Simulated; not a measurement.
Relaxed-ion elastic tensor of CaB6 in space group Pm-3m (No. 221; Ca on 1b, B on 6e) in GPa (Voigt order), LDA in a plane-wave PAW code; density 2.55 g/cm³, 9.76 Å³ per atom.

```json
[
 {"": "1", "1": "460", "2": "10.8", "3": "10.8", "4": "0.0", "5": "0.0", "6": "0.0"},
 {"": "2", "1": "10.8", "2": "460", "3": "10.8", "4": "0.0", "5": "0.0", "6": "0.0"},
 {"": "3", "1": "10.8", "2": "10.8", "3": "460", "4": "0.0", "5": "0.0", "6": "0.0"},
 {"": "4", "1": "0.0", "2": "0.0", "3": "0.0", "4": "40.2", "5": "0.0", "6": "0.0"},
 {"": "5", "1": "0.0", "2": "0.0", "3": "0.0", "4": "0.0", "5": "40.2", "6": "0.0"},
 {"": "6", "1": "0.0", "2": "0.0", "3": "0.0", "4": "0.0", "5": "0.0", "6": "40.2"}
]
```

### Question
Is the crystal mechanically stable?

### Answer
Yes: the smallest eigenvalue of C is 40.2 GPa.

### Question
Work out the Voigt, Reuss and Hill averages.

### Answer
K_V = 160, K_R = 160, K_H = 160; G_V = 114, G_R = 59.9, G_H = 86.9 GPa.

### Question
Give Young's modulus, Poisson's ratio, Pugh's ratio and the universal anisotropy index.

### Answer
E = 9KG/(3K + G) = 221 GPa; ν = 0.27; K/G = 1.85 (near the Pugh limit of 1.75, no verdict); A_U = 5G_V/G_R + K_V/K_R − 6 = 4.51.

### Question
Estimate the sound speeds and the Debye temperature.

### Answer
v_l = √((K + 4G/3)/ρ) = 10400 m/s, v_t = √(G/ρ) = 5840 m/s, mean 6500 m/s; Θ = (h/k)(3n/4πV)^(1/3) v_m = 905 K.

### Question
Give the Zener ratio and Young's modulus along [100], [110] and [111].

### Answer
A = 2C44/(C11 − C12) = 0.18; 1/E = S11 − 2(S11 − S12 − S44/2)Γ with Γ = 0, 1/4, 1/3 gives 459, 137, 111 GPa.

The cell was relaxed with LDA under the symmetry of its start; of distortions, only those at the zone centre were tested. The measured gap is 1.00 eV (temperature not stated; as given in Zhigang Wu, D. J. Singh, R. E. Cohen, Physical Review B (2004), arXiv:cond-mat/0401246), which this level misses. As this level gives no gap, shear constants depend on the k-mesh and smearing (Fermi–Dirac, 0.1 eV here).

Potentials: the later of the program's two PAW sets.
